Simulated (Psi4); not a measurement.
# M06-2X/cc-pVDZ run of C2H3F3 (1,1,1-trifluoroethane)

Aim: the energy change on altering one bond length of C2H3F3 (1,1,1-trifluoroethane) at M06-2X/cc-pVDZ, from 2 runs. 

The results are computed with Psi4 1.11.

**The experiment to reproduce.**

NIST CCCBDB quotes, for the gas: dipole moment 2.32 D.

The runs below are set against these values where they give the same quantity.

## (1) Starting point

C2H3F3: 8 atoms, total charge 0, spin state singlet. SMILES: `CC(F)(F)F`. The coordinates come from a PBE0-D4/def2-TZVP relaxation.

Bond lengths: C1–C2 1.497 Å, C2–F3 1.341 Å, C2–F4 1.341 Å, C2–F5 1.341 Å, C1–H6 1.089 Å, C1–H7 1.089 Å, C1–H8 1.089 Å. Some angles: C1–C2–F3 111.8°, C1–C2–F4 111.8°, C1–C2–F5 111.8°, F3–C2–F4 107.1°, F3–C2–F5 107.1°, F4–C2–F5 107.1°, C2–C1–H6 109.3°, C2–C1–H7 109.3°, C2–C1–H8 109.3°, H6–C1–H7 109.7°.

## (2) Energy and forces at M06-2X/cc-pVDZ

Contents of calc.dat:

```
memory 1600 mb

molecule {
  C     -1.16293746    -0.26739625     0.89100587
  C      1.05371129     0.20768090    -0.80067696
  F      3.19892838    -0.72187538     0.17744528
  F      0.74681976    -0.86587251    -3.07590721
  F      1.42523144     2.68397801    -1.19033849
  H     -0.83450306     0.63457003     2.71156802
  H     -1.39461788    -2.29526135     1.15500061
  H     -2.85839974     0.51608420     0.02645617
  units bohr
  symmetry c1
  no_reorient
  no_com
}

set {
  basis cc-pVDZ
  reference rks
  puream true
  e_convergence 1e-09
  d_convergence 1e-08
  scf_type pk
  dft_radial_points 99
  dft_spherical_points 590
}

e, wfn = gradient('m06-2x', return_wfn=True)
oeprop(wfn, 'MULLIKEN_CHARGES', 'WIBERG_LOWDIN_INDICES', 'DIPOLE')
```

On the command line:

```
$ psi4 -n 1 calc.dat calc.out
```

calc.out:

```text
[...]
  Running in c1 symmetry.
[...]
  Nuclear repulsion =  202.116393240640150
[...]
  Multiplicity = 1
[...]
  Nalpha       = 21
  Nbeta        = 21
[...]
    Number of basis functions: 85
[...]
   @RKS iter   1:  -377.30525624158099   -2.56316e-01   6.95570e-03 DIIS/ADIIS
[...]
   @RKS iter  11:  -377.45379707837338   -6.25278e-13   5.04544e-09 DIIS
[...]
    Orbital Energies [Eh]
    ---------------------
    Doubly Occupied:
       1A    -25.277846     2A    -25.277828     3A    -25.277819
       4A    -10.787782     5A    -10.571963     6A     -1.455022
       7A     -1.360568     8A     -1.360522     9A     -0.890805
      10A     -0.766295    11A     -0.679025    12A     -0.679013
      13A     -0.634889    14A     -0.557366    15A     -0.557361
      16A     -0.521882    17A     -0.521864    18A     -0.493071
      19A     -0.481399    20A     -0.481384    21A     -0.451112
[...]
  @RKS Final Energy:  -377.45379707837338
   => Energetics <=
    Nuclear Repulsion Energy =            202.1163932406401500
    One-Electron Energy =                -923.7462798177471086
    Two-Electron Energy =                 364.9781808324357257
    DFT Exchange-Correlation Energy =     -20.8020913337021653
    Empirical Dispersion Energy =           0.0000000000000000
    VV10 Nonlocal Energy =                  0.0000000000000000
    Total Energy =                       -377.4537970783733840
[...]
  -Total Gradient:
     Atom            X                  Y                   Z
    ------   -----------------  -----------------  -----------------
       1       -0.002049520732    -0.000469032849     0.001565798530
       2        0.000116388655     0.000097560184    -0.000043572517
       3       -0.001147381398     0.000513918052    -0.000676641039
       4        0.000330609573     0.000705068007     0.001168763920
       5       -0.000103809510    -0.001505056530     0.000172068586
       6       -0.001096787373    -0.002212058323    -0.004105795682
       7        0.000236737364     0.004788588091    -0.000393995049
       8        0.003726332576    -0.001936591529     0.002301460884
[...]
 Multipole Moments:
 ------------------------------------------------------------------------------------
     Multipole            Electronic (a.u.)      Nuclear  (a.u.)        Total (a.u.)
 ------------------------------------------------------------------------------------
 L = 1.  Multiply by 2.5417464519 to convert [e a0] to [Debye]
 Dipole X            :        -43.2877204           42.5959385           -0.6917819
 Dipole Y            :         -8.5111630            8.3631719           -0.1479912
 Dipole Z            :         32.8922927          -32.3642055            0.5280872
 Magnitude           :                                                    0.8828022
[...]
  Mulliken Charges: (a.u.)
   Center  Symbol    Alpha    Beta     Spin     Total
       1     C     3.04461  3.04461  0.00000 -0.08922
       2     C     2.77945  2.77945  0.00000  0.44109
       3     F     4.59410  4.59410  0.00000 -0.18819
       4     F     4.59413  4.59413  0.00000 -0.18825
       5     F     4.59404  4.59404  0.00000 -0.18809
       6     H     0.46456  0.46456  0.00000  0.07088
       7     H     0.46456  0.46456  0.00000  0.07089
       8     H     0.46456  0.46456  0.00000  0.07088
   Total alpha = 21.00000, Total beta = 21.00000, Total charge =  0.00000
[...]
```

It took 59 s on 1 thread of Intel Xeon Platinum 8375C at 2.90GHz (Ice Lake), shared host; peak memory 0.94 GiB.

## (3) The distorted shape: a single-point energy at M06-2X/cc-pVDZ

Contents of calc.py:

```python
import psi4

psi4.set_memory(1600000000)
psi4.set_num_threads(1)
psi4.set_output_file('run.log', False)

m = psi4.geometry("""
0 1
C     -2.27133364    -0.50494994     1.73690208
C      1.05371129     0.20768090    -0.80067696
F      3.19892838    -0.72187538     0.17744528
F      0.74681976    -0.86587251    -3.07590721
F      1.42523144     2.68397801    -1.19033849
H     -1.94289924     0.39701634     3.55746423
H     -2.50301406    -2.53281504     2.00089682
H     -3.96679592     0.27853051     0.87235238
units bohr
symmetry c1
""")

psi4.set_options({
    'basis': 'cc-pVDZ',
    'puream': True,
    'e_convergence': 1e-09,
    'd_convergence': 1e-08,
    'scf_type': 'pk',
    'dft_radial_points': 99,
    'dft_spherical_points': 590,
})

energy_value, wavefunction = psi4.energy("m06-2x", molecule=m, return_wfn=True)
psi4.oeprop(wavefunction, "DIPOLE", "MULLIKEN_CHARGES", "MAYER_INDICES")
print(f'total energy {energy_value:.8f} hartree = {energy_value * 27.211386:.5f} eV')
```

On the command line:

```
$ python calc.py
```

run.log:

```text
[...]
  Running in c1 symmetry.
[...]
  Nuclear repulsion =  185.865489381037975
[...]
  Multiplicity = 1
[...]
  Nalpha       = 21
  Nbeta        = 21
[...]
    Number of basis functions: 85
[...]
   @RKS iter   1:  -377.09798656333476   -6.13590e-01   8.17444e-03 ADIIS/DIIS
[...]
   @RKS iter  11:  -377.34458499335216   -2.44427e-12   5.77385e-09 DIIS
[...]
    Orbital Energies [Eh]
    ---------------------
    Doubly Occupied:
       1A    -25.290280     2A    -25.290260     3A    -25.290249
       4A    -10.813557     5A    -10.604720     6A     -1.459386
       7A     -1.366811     8A     -1.366764     9A     -0.806255
      10A     -0.783031    11A     -0.678173    12A     -0.678160
      13A     -0.639860    14A     -0.558343    15A     -0.558335
      16A     -0.519356    17A     -0.519339    18A     -0.500784
      19A     -0.486540    20A     -0.486523    21A     -0.355182
[...]
  @RKS Final Energy:  -377.34458499335216
   => Energetics <=
    Nuclear Repulsion Energy =            185.8654893810379747
    One-Electron Energy =                -891.1743979349135998
    Two-Electron Energy =                 348.6752994013106104
    DFT Exchange-Correlation Energy =     -20.7109758407871389
    Empirical Dispersion Energy =           0.0000000000000000
    VV10 Nonlocal Energy =                  0.0000000000000000
    Total Energy =                       -377.3445849933521572
[...]
 Multipole Moments:
 ------------------------------------------------------------------------------------
     Multipole            Electronic (a.u.)      Nuclear  (a.u.)        Total (a.u.)
 ------------------------------------------------------------------------------------
 L = 1.  Multiply by 2.5417464519 to convert [e a0] to [Debye]
 Dipole X            :          6.1775435           -6.8458626           -0.6683191
 Dipole Y            :          1.3239371           -1.4668963           -0.1429592
 Dipole Z            :         -4.7144739            5.2246644            0.5101905
 Magnitude           :                                                    0.8528669
[...]
  Mulliken Charges: (a.u.)
   Center  Symbol    Alpha    Beta     Spin     Total
       1     C     3.09763  3.09763  0.00000 -0.19527
       2     C     2.77806  2.77806  0.00000  0.44388
       3     F     4.58262  4.58262  0.00000 -0.16523
       4     F     4.58265  4.58265  0.00000 -0.16530
       5     F     4.58256  4.58256  0.00000 -0.16512
       6     H     0.45882  0.45882  0.00000  0.08235
       7     H     0.45883  0.45883  0.00000  0.08235
       8     H     0.45883  0.45883  0.00000  0.08234
   Total alpha = 21.00000, Total beta = 21.00000, Total charge =  0.00000
[...]
```

The script printed:

```text
total energy -377.34458499 hartree = -10268.06916 eV
```

It took 41 s on 1 thread of Intel Xeon Platinum 8375C at 2.90GHz (Ice Lake), shared host; peak memory 1.1 GiB.

## (4) Results

Level: M06-2X/cc-pVDZ.

| quantity | value |
| --- | --- |
| first shape: total energy | -377.45380 Eh |
| first shape: dipole moment | 2.24 D |
| first shape: HOMO energy | -12.28 eV |
| first shape: LUMO energy | 2.98 eV |
| first shape: HOMO–LUMO gap | 15.25 eV |
| first shape: largest force on an atom | 0.247 eV/Å |
| distorted shape: total energy | -377.34458 Eh |
| distorted shape: dipole moment | 2.17 D |
| distorted shape: HOMO energy | -9.66 eV |
| distorted shape: LUMO energy | -0.31 eV |
| distorted shape: HOMO–LUMO gap | 9.35 eV |
| energy change with the C1–C2 bond stretched from 1.497 to 2.245 Å | 2.972 eV |

**Reading.** With the C1–C2 bond stretched from 1.497 to 2.245 Å the energy rises by 2.97 eV (287 kJ/mol). The first shape isn't relaxed at this level, so the change isn't measured from a minimum. The measured dipole moment is 2.32 D (NIST CCCBDB); the computed value is 0.08 D (3 %) too low.
